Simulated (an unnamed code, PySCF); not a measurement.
# Where PBE misses the lattice constant a: 10 values for a set of III–V compounds

PBE (unnamed code) was set against 10 reference values (zinc-blende AlAs, wurtzite AlN, zinc-blende AlP, cubic BN, zinc-blende BP, zinc-blende GaAs, zinc-blende GaP, zinc-blende InAs, zinc-blende InP, zinc-blende InSb), measured values corrected to a static lattice or taken at low temperature (these still hold zero-point motion). Its mean error is +1.42 % and its mean absolute error 1.42 % (median 1.32 %); 0 of 10 lie within 0.5 %, and the value is too high in 10 of 10 cases.

All rows, largest deviation first (by %; values in Å; a dash: no usable value at that level):

| solid | reference | PBE | PBE error (%) | CCSD(T) | HSE06 | PBE0 |
|---|---|---|---|---|---|---|
| zinc-blende InSb | 6.468* | 6.635 | +2.58 | – | 6.546 | 6.538 |
| zinc-blende InAs | 6.047* | 6.186 | +2.31 | 6.190 | 6.108 | 6.101 |
| zinc-blende GaAs | 5.64* | 5.745 | +1.87 | 5.731 | 5.683 | 5.677 |
| zinc-blende InP | 5.858* | 5.959 | +1.73 | 5.991 | 5.901 | 5.895 |
| zinc-blende AlAs | 5.649* | 5.728 | +1.41 | 5.643 | 5.682 | 5.680 |
| zinc-blende GaP | 5.439* | 5.506 | +1.23 | 5.520 | 5.465 | 5.460 |
| zinc-blende AlP | 5.451* | 5.508 | +1.04 | 5.465 | 5.476 | 5.473 |
| cubic BN | 3.593* | 3.625 | +0.88 | 3.602 | 3.596 | 3.597 |
| wurtzite AlN | 3.111¶ | 3.130 | +0.60 | – | 3.105 | 3.105 |
| zinc-blende BP | 4.525* | 4.548 | +0.52 | 4.515 | 4.524 | 4.523 |

A star marks references brought to a static lattice; the others are low-temperature values that still hold zero-point motion, which matters most for light elements.

Spin–orbit coupling is left out, also for the solids with elements from indium on (zinc-blende InAs, zinc-blende InP, zinc-blende InSb); its size isn't shown.

¶ marks references of a special kind: wurtzite AlN, 3.111 Å (measured, low temperature, extrapolated to low temperature; as tabulated in arXiv:1206.3780).

Differences are worked out from unrounded values.

Programs: unnamed code, PySCF. The CCSD(T) values are periodic ones by local natural orbitals with an MP2 correction, with GTH-HF pseudopotentials and Gaussian bases. They carry the errors of these approximations too, and aren't the limit of CCSD(T) itself.

Caveats: the gap of the solid is closed in this run (PBE: zinc-blende InAs, zinc-blende InSb). The unnamed code's density-functional and Hartree–Fock values are scalar-relativistic unless marked +SOC, with PAW data made under PBE.

Not in this set, of the III–V compounds with a reference value in our tables and a result at some level: 4 for a reference at room or unstated temperature; 1 for a high-temperature or high-pressure phase. These can be a level's best or worst cases. At least 3 more with a reference value are held back for tests. Solids without a released value at any level aren't counted. Layered and molecular crystals are counted apart.

References as tabulated in Mejia-Rodriguez and Trickey (2018), arXiv:1807.09216; Goldzak et al. (2022), arXiv:2208.04865; arXiv:1206.3780.
